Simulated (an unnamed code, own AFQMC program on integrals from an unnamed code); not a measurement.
# CH2Si (triplet): AFQMC on the coupled-cluster ladder, cc-pVDZ

Aim: compute CH2Si (triplet) with auxiliary-field quantum Monte Carlo on the same integrals as coupled cluster, and set the energies side by side.

Program: unnamed code, Gaussian basis, and an in-house AFQMC program on its integrals; all values are calculated. Level of theory: cc-pVDZ, frozen cores. These are calculated values, not measurements.

Plan: PBE (unrestricted); r2SCAN (unrestricted); PBE0 (unrestricted); B3LYP (unrestricted); CCSD(T) on UHF; wB97M-V (unrestricted); B2PLYP (unrestricted); CCSDT(Q) on UHF; CCSD(T) on UHF; CCSD(T) on UHF; PBE (unrestricted); r2SCAN (unrestricted); PBE0 (unrestricted); B3LYP (unrestricted); wB97M-V (unrestricted); B2PLYP (unrestricted); Phaseless AFQMC, CISD trial on UHF; CCSD(T) on ROHF; CCSDT(Q) on ROHF; Phaseless AFQMC, CISD trial on ROHF.

1 further run of the same task is left out (it didn't finish).

## (1) The system

The geometry is a PBE0/def2-TZVP stationary point (not a proven minimum) of the parent state, kept for this charge and spin.

4 atoms, charge 0, spin multiplicity 3.

Atoms are counted from 1 here; the program's logs count them from 0.

Bond lengths: Si1–C2 1.775 Å, Si1–H3 1.482 Å, Si1–H4 1.482 Å. Angles: C2–Si1–H3 120.9°, C2–Si1–H4 120.9°, H3–Si1–H4 118.2°.

As a file:

```xyz
4
CH2Si
Si    0.00000    0.00000    0.46966
C     0.00000    0.00000   -1.30489
H     0.00000    1.27128    1.23124
H     0.00000   -1.27128    1.23124
```

## (2) PBE (unrestricted)

in.yaml

```yaml
crystal:
  periodic: [false, false, false]
  atoms:
    - {symbol: Si, position_ang: [0.000000, 0.000000, 0.469659]}
    - {symbol: C, position_ang: [0.000000, 0.000000, -1.304890]}
    - {symbol: H, position_ang: [0.000000, 1.271280, 1.231239]}
    - {symbol: H, position_ang: [0.000000, -1.271280, 1.231239]}
basis:
  gaussian: {orbitals: cc-pVDZ}
magnetization: {spin_polarized: true, initial_magnetization: 2}
hamiltonian: {xc: {name: PBE}}
output: {orbitals: {seedname: orbitals}}
```

Started as:

```console
$ dft run in.yaml --threads 1 --pin off --events-out ev --progress --plain --max-ram 5632MiB --backend cpu
```

The program printed, cut to the lines that bear on the results:

```text
Functional definition: PBE
  name "PBE"
  cite "Perdew, Burke & Ernzerhof, Phys. Rev. Lett. 77, 3865 (1996) doi:10.1103/PhysRevLett.77.3865"
  parent pbe
[...]
534 factors; their error is unknown
[...]
mean field -8935.04531294 eV, -328.3568588595 hartree, gradient 5.6e-6 eV, S^2 2.092930; 4 other end points of the search recorded, 0 dependent functions left out
reference -8935.04534042 eV, -328.3568598693 hartree; 12, 10 occupied and 30, 32 virtual orbitals, 534 factors
Total energy: -8935.04534042 eV, -328.3568598693 hartree
```

Wall time 2.2 s (1 thread of AMD EPYC 7R13 (Zen 3), shared host); peak memory 1.5 GiB.

From the report: ⟨S²⟩ of the determinant 2.093 (pure triplet: 2.00).

## (3) r2SCAN (unrestricted)

in.yaml: that of step 2 with these lines changed.

```diff
@@ -10,3 +10,2 @@
 magnetization: {spin_polarized: true, initial_magnetization: 2}
-hamiltonian: {xc: {name: PBE}}
-output: {orbitals: {seedname: orbitals}}
+hamiltonian: {xc: {name: r2SCAN}}
```

Launched as before.

The program printed, cut to the lines that bear on the results:

```text
Functional definition: r2SCAN
  name "r2SCAN"
  cite "Furness, Kaplan, Ning, Perdew & Sun, J. Phys. Chem. Lett. 11, 8208 (2020) doi:10.1021/acs.jpclett.0c02405"
  cite "Furness, Kaplan, Ning, Perdew & Sun, J. Phys. Chem. Lett. 11, 9248 (2020) doi:10.1021/acs.jpclett.0c03077"
  parent r2scan
[...]
534 factors; their error is unknown
[...]
mean field -8939.45320511 eV, -328.5188459088 hartree, gradient 1.3e-5 eV, S^2 2.257349; 4 other end points of the search recorded, 0 dependent functions left out
reference -8939.45321372 eV, -328.5188462251 hartree; 12, 10 occupied and 30, 32 virtual orbitals, 534 factors
Total energy: -8939.45321372 eV, -328.5188462251 hartree
```

Run time: 3.5 s. Hardware: 1 thread of AMD EPYC 7R13 (Zen 3), shared host; peak memory 1.5 GiB.

From the report: ⟨S²⟩ of the determinant 2.257 (pure triplet: 2.00).

## (4) PBE0 (unrestricted)

in.yaml: that of step 3 with these lines changed.

```diff
@@ -10,2 +10,3 @@
 magnetization: {spin_polarized: true, initial_magnetization: 2}
-hamiltonian: {xc: {name: r2SCAN}}
+hamiltonian: {xc: {name: PBE0}}
+output: {orbitals: {seedname: orbitals}}
```

Launched as before.

The program printed, cut to the lines that bear on the results:

```text
Functional definition: PBE0
  name "PBE0"
  cite "Adamo & Barone, J. Chem. Phys. 110, 6158 (1999) doi:10.1063/1.478522"
  cite "Perdew, Burke & Ernzerhof, Phys. Rev. Lett. 77, 3865 (1996) doi:10.1103/PhysRevLett.77.3865"
  parent pbe
[...]
402 factors; integrals over basis functions are off by at most 1.2e-3 eV
[...]
mean field -8935.94381467 eV, -328.3898781889 hartree, gradient 3.6e-6 eV, S^2 2.204062; 5 other end points of the search recorded, 0 dependent functions left out
reference -8935.94383547 eV, -328.3898789533 hartree; 12, 10 occupied and 30, 32 virtual orbitals, 402 factors
Total energy: -8935.94383547 eV, -328.3898789533 hartree
```

Wall time 2.9 s (1 thread of AMD EPYC 7R13 (Zen 3), shared host); peak memory 1.5 GiB.

From the report: ⟨S²⟩ of the determinant 2.204 (pure triplet: 2.00).

## (5) B3LYP (unrestricted)

in.yaml: that of step 4 with these lines changed.

```diff
@@ -10,3 +10,2 @@
 magnetization: {spin_polarized: true, initial_magnetization: 2}
-hamiltonian: {xc: {name: PBE0}}
-output: {orbitals: {seedname: orbitals}}
+hamiltonian: {xc: {name: B3LYP}}
```

The command is unchanged.

The program printed, cut to the lines that bear on the results:

```text
Functional definition: B3LYP
  name "B3LYP"
  cite "Stephens, Devlin, Chabalowski & Frisch, J. Phys. Chem. 98, 11623 (1994) doi:10.1021/j100096a001"
  cite "Becke, Phys. Rev. A 38, 3098 (1988) doi:10.1103/PhysRevA.38.3098"
  cite "Lee, Yang & Parr, Phys. Rev. B 37, 785 (1988) doi:10.1103/PhysRevB.37.785"
  cite "Vosko, Wilk & Nusair, Can. J. Phys. 58, 1200 (1980) doi:10.1139/p80-159"
[...]
402 factors; integrals over basis functions are off by at most 1.2e-3 eV
[...]
mean field -8941.17836973 eV, -328.5822445392 hartree, gradient 6.5e-6 eV, S^2 2.011348; 5 other end points of the search recorded, 0 dependent functions left out
reference -8941.17855978 eV, -328.5822515234 hartree; 12, 10 occupied and 30, 32 virtual orbitals, 402 factors
Total energy: -8941.17855978 eV, -328.5822515234 hartree
```

Run time: 3 s. Hardware: 1 thread of AMD EPYC 7R13 (Zen 3), shared host; peak memory 1.5 GiB.

From the report: ⟨S²⟩ of the determinant 2.011 (pure triplet: 2.00).

## (6) CCSD(T) on UHF

in.yaml: that of step 5 with these lines changed.

```diff
@@ -10,2 +10,2 @@
 magnetization: {spin_polarized: true, initial_magnetization: 2}
-hamiltonian: {xc: {name: B3LYP}}
+correlation: {method: ccsd_t, electrons: outside_noble_gas, hamiltonian_folder: ham}
```

Started as:

```console
$ dft run in.yaml --threads 1 --pin off --events-out ev --progress --plain --max-ram 16896MiB --backend cuda --devices 0, --max-vram 18GiB
```

The program printed, cut to the lines that bear on the results:

```text
Functional definition: HF
  name "HF"
  cite "Fock, Z. Phys. 61, 126 (1930) doi:10.1007/BF01340294"
  parent pbe
[...]
402 factors; integrals over basis functions are off by at most 1.2e-3 eV
[...]
mean field -8919.59563550 eV, -327.7890936855 hartree, gradient 2.4e-6 eV, S^2 2.640433; 17 other end points of the search recorded, 0 dependent functions left out
[...]
6 core orbitals not correlated: weight in the atoms' cores, before any rotation towards them, 1.000 or more for the frozen orbitals, at most 0.000 for the correlated occupied ones
reference -8919.59563550 eV, -327.7890936855 hartree; 6, 4 occupied and 30, 32 virtual orbitals, 402 factors
second order -4.06077301 eV of doubles, -0.00000000 eV of singles
cycle   1  -5.27250605 eV  change   -1.3e-6 eV  update   4.4e-6
perturbative correction -0.20285237 eV, -0.0074546871 hartree
Total energy: -8925.07099392 eV, -327.9903093961 hartree
```

Run time: 16 s. Hardware: 1 × NVIDIA H100 80GB HBM3 with 1 thread of AMD EPYC 7R13 (Zen 3), shared host; peak host memory 1.5 GiB.

From the report: ⟨S²⟩ of the determinant 2.640 (pure triplet: 2.00); correlation -5.4754 eV; T1 0.063; largest double amplitude 0.15. The determinant is far from a pure spin state, so its energy mixes those of several spin states (harmless only where they are near-degenerate, as at dissociation).

This run also writes the integrals to the folder ham.

## (7) wB97M-V (unrestricted)

in.yaml: that of step 6 with these lines changed.

```diff
@@ -10,2 +10,3 @@
 magnetization: {spin_polarized: true, initial_magnetization: 2}
-correlation: {method: ccsd_t, electrons: outside_noble_gas, hamiltonian_folder: ham}
+hamiltonian: {xc: {name: wB97M-V}}
+output: {orbitals: {seedname: orbitals}}
```

Started as:

```console
$ dft run in.yaml --threads 1 --pin off --events-out ev --progress --plain --max-ram 5632MiB --backend cpu
```

The program printed, cut to the lines that bear on the results:

```text
Functional definition: wB97M-V
  name "wB97M-V"
  cite "Mardirossian & Head-Gordon, J. Chem. Phys. 144, 214110 (2016) doi:10.1063/1.4952647"
  cite "Becke, J. Chem. Phys. 107, 8554 (1997) doi:10.1063/1.475007"
  cite "Vydrov & Van Voorhis, J. Chem. Phys. 133, 244103 (2010) doi:10.1063/1.3521275"
  # Of w^i u^j: cxij and so on, Table III.
[...]
  gx(w, u) = 1 - cx + cx01*u + cx10*w
[...]
402 factors; integrals over basis functions are off by at most 1.2e-3 eV
142 factors; integrals over basis functions are off by at most 7.8e-6 eV
[...]
mean field -8939.38346830 eV, -328.5162831282 hartree, gradient 3.3e-6 eV, S^2 2.002435; 1 other end points of the search recorded, 0 dependent functions left out
reference -8939.38349971 eV, -328.5162842825 hartree; 12, 10 occupied and 30, 32 virtual orbitals, 402 factors
Total energy: -8939.38349971 eV, -328.5162842825 hartree
```

Wall time 4.2 s (1 thread of AMD EPYC 7R13 (Zen 3), shared host); peak memory 1.5 GiB.

From the report: ⟨S²⟩ of the determinant 2.002 (pure triplet: 2.00).

## (8) B2PLYP (unrestricted)

in.yaml: that of step 7 with these lines changed.

```diff
@@ -10,3 +10,3 @@
 magnetization: {spin_polarized: true, initial_magnetization: 2}
-hamiltonian: {xc: {name: wB97M-V}}
-output: {orbitals: {seedname: orbitals}}
+hamiltonian: {xc: {name: B2PLYP}}
+correlation: {electrons: outside_noble_gas}
```

The command is unchanged.

The program printed, cut to the lines that bear on the results:

```text
Functional definition: B2PLYP
  name "B2PLYP"
  cite "Grimme, J. Chem. Phys. 124, 034108 (2006) doi:10.1063/1.2148954"
  cite "Becke, Phys. Rev. A 38, 3098 (1988) doi:10.1103/PhysRevA.38.3098"
  cite "Lee, Yang & Parr, Phys. Rev. B 37, 785 (1988) doi:10.1103/PhysRevB.37.785"
[...]
402 factors; integrals over basis functions are off by at most 1.2e-3 eV
[...]
mean field -8934.25031858 eV, -328.3276433554 hartree, gradient 4.8e-6 eV, S^2 2.029591; 6 other end points of the search recorded, 0 dependent functions left out
6 core orbitals not correlated: weight in the atoms' cores, before any rotation towards them, 1.000 or more for the frozen orbitals, at most 0.000 for the correlated occupied ones
reference -8934.25043871 eV, -328.3276477700 hartree; 6, 4 occupied and 30, 32 virtual orbitals, 402 factors
second order -5.93904718 eV of doubles, -0.00000000 eV of singles
Total energy: -8935.85398144 eV, -328.3865768787 hartree
```

Wall time 3 s (1 thread of AMD EPYC 7R13 (Zen 3), shared host); peak memory 1.5 GiB.

From the report: ⟨S²⟩ of the determinant 2.030 (pure triplet: 2.00).

## (9) CCSDT(Q) on UHF

in.yaml: that of step 8 with these lines changed.

```diff
@@ -10,3 +10,2 @@
 magnetization: {spin_polarized: true, initial_magnetization: 2}
-hamiltonian: {xc: {name: B2PLYP}}
-correlation: {electrons: outside_noble_gas}
+correlation: {method: ccsdt_q, electrons: outside_noble_gas}
```

Started as:

```console
$ dft run in.yaml --threads 1 --pin off --events-out ev --progress --plain --max-ram 16896MiB --backend cuda --devices 0, --max-vram 18GiB
```

The program printed, cut to the lines that bear on the results:

```text
Functional definition: HF
  name "HF"
  cite "Fock, Z. Phys. 61, 126 (1930) doi:10.1007/BF01340294"
  parent pbe
[...]
787 factors; integrals over basis functions are off by at most 2.3e-7 eV
[...]
mean field -8919.59568419 eV, -327.7890954748 hartree, gradient 2.3e-6 eV, S^2 2.640434; 16 other end points of the search recorded, 0 dependent functions left out
[...]
reference -8919.59568419 eV, -327.7890954748 hartree; 6, 4 occupied and 30, 32 virtual orbitals, 787 factors
second order -4.06078660 eV of doubles, -0.00000000 eV of singles
cycle   1  -4.72997502 eV  change   -6.7e-1 eV  update   8.7e-2
[...]
cycle  27  -5.55972973 eV  change    2.4e-7 eV  update   1.2e-7
perturbative correction -0.02005404 eV, -0.0007369726 hartree
Total energy: -8925.17546796 eV, -327.9941487463 hartree
```

Run time: 22 s. Hardware: 1 × NVIDIA H100 80GB HBM3 with 1 thread of AMD EPYC 7R13 (Zen 3), shared host; peak host memory 1.5 GiB.

From the report: ⟨S²⟩ of the determinant 2.640 (pure triplet: 2.00); correlation -5.5798 eV; T1 0.076; largest double amplitude 0.21. The determinant is far from a pure spin state, so its energy mixes those of several spin states (harmless only where they are near-degenerate, as at dissociation).

## (10) CCSD(T) on UHF

in.yaml: that of step 9 with these lines changed.

```diff
@@ -8,4 +8,4 @@
 basis:
-  gaussian: {orbitals: cc-pVDZ}
+  gaussian: {orbitals: def2-TZVPP}
 magnetization: {spin_polarized: true, initial_magnetization: 2}
-correlation: {method: ccsdt_q, electrons: outside_noble_gas}
+correlation: {method: ccsd_t, electrons: outside_noble_gas}
```

The command is unchanged.

The program printed, cut to the lines that bear on the results:

```text
Functional definition: HF
  name "HF"
  cite "Fock, Z. Phys. 61, 126 (1930) doi:10.1007/BF01340294"
  parent pbe
[...]
589 factors; integrals over basis functions are off by at most 1.4e-3 eV
[...]
mean field -8920.16309474 eV, -327.8099474281 hartree, gradient 1.4e-6 eV, S^2 2.638370; 17 other end points of the search recorded, 0 dependent functions left out
[...]
6 core orbitals not correlated: weight in the atoms' cores, before any rotation towards them, 1.000 or more for the frozen orbitals, at most 0.000 for the correlated occupied ones
reference -8920.16309474 eV, -327.8099474281 hartree; 6, 4 occupied and 89, 91 virtual orbitals, 589 factors
second order -5.10322905 eV of doubles, -0.00000000 eV of singles
cycle   1  -6.29596522 eV  change    1.0e-6 eV  update   4.2e-6
perturbative correction -0.30532144 eV, -0.0112203559 hartree
Total energy: -8926.76438140 eV, -328.0525402382 hartree
```

Wall time 28 s (1 × NVIDIA H100 80GB HBM3 with 1 thread of AMD EPYC 7R13 (Zen 3), shared host); peak host memory 1.5 GiB.

From the report: ⟨S²⟩ of the determinant 2.638 (pure triplet: 2.00); correlation -6.6013 eV; T1 0.064; largest double amplitude 0.13. The determinant is far from a pure spin state, so its energy mixes those of several spin states (harmless only where they are near-degenerate, as at dissociation).

## (11) CCSD(T) on UHF

in.yaml: that of step 10 with these lines changed.

```diff
@@ -8,3 +8,3 @@
 basis:
-  gaussian: {orbitals: def2-TZVPP}
+  gaussian: {orbitals: "def2-QZVPP.json"}
 magnetization: {spin_polarized: true, initial_magnetization: 2}
```

Launched as before.

The program printed, cut to the lines that bear on the results:

```text
Functional definition: HF
  name "HF"
  cite "Fock, Z. Phys. 61, 126 (1930) doi:10.1007/BF01340294"
  parent pbe
[...]
1102 factors; integrals over basis functions are off by at most 9.6e-4 eV
[...]
mean field -8920.44292211 eV, -327.8202308942 hartree, gradient 2.5e-6 eV, S^2 2.638125; 16 other end points of the search recorded, 0 dependent functions left out
[...]
6 core orbitals not correlated: weight in the atoms' cores, before any rotation towards them, 1.000 or more for the frozen orbitals, at most 0.000 for the correlated occupied ones
reference -8920.44292211 eV, -327.8202308942 hartree; 6, 4 occupied and 175, 177 virtual orbitals, 1102 factors
second order -5.48286509 eV of doubles, -0.00000000 eV of singles
cycle   1  -6.60909797 eV  change   -2.6e-7 eV  update   2.3e-6
perturbative correction -0.33857728 eV, -0.0124424855 hartree
Total energy: -8927.39059736 eV, -328.0755532505 hartree
```

It took 36 s on 1 × NVIDIA H100 80GB HBM3 with 1 thread of AMD EPYC 7R13 (Zen 3), shared host; peak host memory 1.5 GiB.

From the report: ⟨S²⟩ of the determinant 2.638 (pure triplet: 2.00); correlation -6.9477 eV; T1 0.065; largest double amplitude 0.11. The determinant is far from a pure spin state, so its energy mixes those of several spin states (harmless only where they are near-degenerate, as at dissociation).

## (12) PBE (unrestricted)

in.yaml: that of step 11 with these lines changed.

```diff
@@ -8,4 +8,5 @@
 basis:
-  gaussian: {orbitals: "def2-QZVPP.json"}
+  gaussian: {orbitals: def2-TZVP}
 magnetization: {spin_polarized: true, initial_magnetization: 2}
-correlation: {method: ccsd_t, electrons: outside_noble_gas}
+hamiltonian: {xc: {name: PBE}}
+output: {orbitals: {seedname: orbitals}}
```

Started as:

```console
$ dft run in.yaml --threads 1 --pin off --events-out ev --progress --plain --max-ram 5632MiB --backend cpu
```

The program printed, cut to the lines that bear on the results:

```text
Functional definition: PBE
  name "PBE"
  cite "Perdew, Burke & Ernzerhof, Phys. Rev. Lett. 77, 3865 (1996) doi:10.1103/PhysRevLett.77.3865"
  parent pbe
[...]
520 factors; their error is unknown
[...]
mean field -8935.69086645 eV, -328.3805825133 hartree, gradient 2.7e-6 eV, S^2 2.007580; 5 other end points of the search recorded, 0 dependent functions left out
reference -8935.69090048 eV, -328.3805837639 hartree; 12, 10 occupied and 68, 70 virtual orbitals, 520 factors
Total energy: -8935.69090048 eV, -328.3805837639 hartree
```

Wall time 4.6 s (1 thread of AMD EPYC 7R13 (Zen 3), shared host); peak memory 1.5 GiB.

From the report: ⟨S²⟩ of the determinant 2.008 (pure triplet: 2.00).

## (13) r2SCAN (unrestricted)

in.yaml: that of step 12 with these lines changed.

```diff
@@ -10,3 +10,2 @@
 magnetization: {spin_polarized: true, initial_magnetization: 2}
-hamiltonian: {xc: {name: PBE}}
-output: {orbitals: {seedname: orbitals}}
+hamiltonian: {xc: {name: r2SCAN}}
```

The command is unchanged.

The program printed, cut to the lines that bear on the results:

```text
Functional definition: r2SCAN
  name "r2SCAN"
  cite "Furness, Kaplan, Ning, Perdew & Sun, J. Phys. Chem. Lett. 11, 8208 (2020) doi:10.1021/acs.jpclett.0c02405"
  cite "Furness, Kaplan, Ning, Perdew & Sun, J. Phys. Chem. Lett. 11, 9248 (2020) doi:10.1021/acs.jpclett.0c03077"
  parent r2scan
[...]
520 factors; their error is unknown
[...]
mean field -8940.05264251 eV, -328.5408748269 hartree, gradient 9.3e-6 eV, S^2 2.251267; 4 other end points of the search recorded, 0 dependent functions left out
reference -8940.05265467 eV, -328.5408752738 hartree; 12, 10 occupied and 68, 70 virtual orbitals, 520 factors
Total energy: -8940.05265467 eV, -328.5408752738 hartree
```

It took 8 s on 1 thread of AMD EPYC 7R13 (Zen 3), shared host; peak memory 1.5 GiB.

From the report: ⟨S²⟩ of the determinant 2.251 (pure triplet: 2.00).

## (14) PBE0 (unrestricted)

in.yaml: that of step 13 with these lines changed.

```diff
@@ -10,2 +10,3 @@
 magnetization: {spin_polarized: true, initial_magnetization: 2}
-hamiltonian: {xc: {name: r2SCAN}}
+hamiltonian: {xc: {name: PBE0}}
+output: {orbitals: {seedname: orbitals}}
```

Same command.

The program printed, cut to the lines that bear on the results:

```text
Functional definition: PBE0
  name "PBE0"
  cite "Adamo & Barone, J. Chem. Phys. 110, 6158 (1999) doi:10.1063/1.478522"
  cite "Perdew, Burke & Ernzerhof, Phys. Rev. Lett. 77, 3865 (1996) doi:10.1103/PhysRevLett.77.3865"
  parent pbe
[...]
536 factors; their error is unknown
[...]
mean field -8936.52091996 eV, -328.4110864172 hartree, gradient 5.0e-7 eV, S^2 2.197965; 7 other end points of the search recorded, 0 dependent functions left out
reference -8936.52094559 eV, -328.4110873591 hartree; 12, 10 occupied and 68, 70 virtual orbitals, 536 factors
Total energy: -8936.52094559 eV, -328.4110873591 hartree
```

It took 6.5 s on 1 thread of AMD EPYC 7R13 (Zen 3), shared host; peak memory 1.5 GiB.

From the report: ⟨S²⟩ of the determinant 2.198 (pure triplet: 2.00).

## (15) B3LYP (unrestricted)

in.yaml: that of step 14 with these lines changed.

```diff
@@ -10,3 +10,2 @@
 magnetization: {spin_polarized: true, initial_magnetization: 2}
-hamiltonian: {xc: {name: PBE0}}
-output: {orbitals: {seedname: orbitals}}
+hamiltonian: {xc: {name: B3LYP}}
```

The command is unchanged.

The program printed, cut to the lines that bear on the results:

```text
Functional definition: B3LYP
  name "B3LYP"
  cite "Stephens, Devlin, Chabalowski & Frisch, J. Phys. Chem. 98, 11623 (1994) doi:10.1021/j100096a001"
  cite "Becke, Phys. Rev. A 38, 3098 (1988) doi:10.1103/PhysRevA.38.3098"
  cite "Lee, Yang & Parr, Phys. Rev. B 37, 785 (1988) doi:10.1103/PhysRevB.37.785"
  cite "Vosko, Wilk & Nusair, Can. J. Phys. 58, 1200 (1980) doi:10.1139/p80-159"
[...]
529 factors; their error is unknown
[...]
mean field -8941.91118121 eV, -328.6091748643 hartree, gradient 4.0e-6 eV, S^2 2.010631; 4 other end points of the search recorded, 0 dependent functions left out
reference -8941.91139555 eV, -328.6091827413 hartree; 12, 10 occupied and 68, 70 virtual orbitals, 529 factors
Total energy: -8941.91139555 eV, -328.6091827413 hartree
```

Wall time 4.5 s (1 thread of AMD EPYC 7R13 (Zen 3), shared host); peak memory 1.5 GiB.

From the report: ⟨S²⟩ of the determinant 2.011 (pure triplet: 2.00).

(Continued in part 2 of 2.)
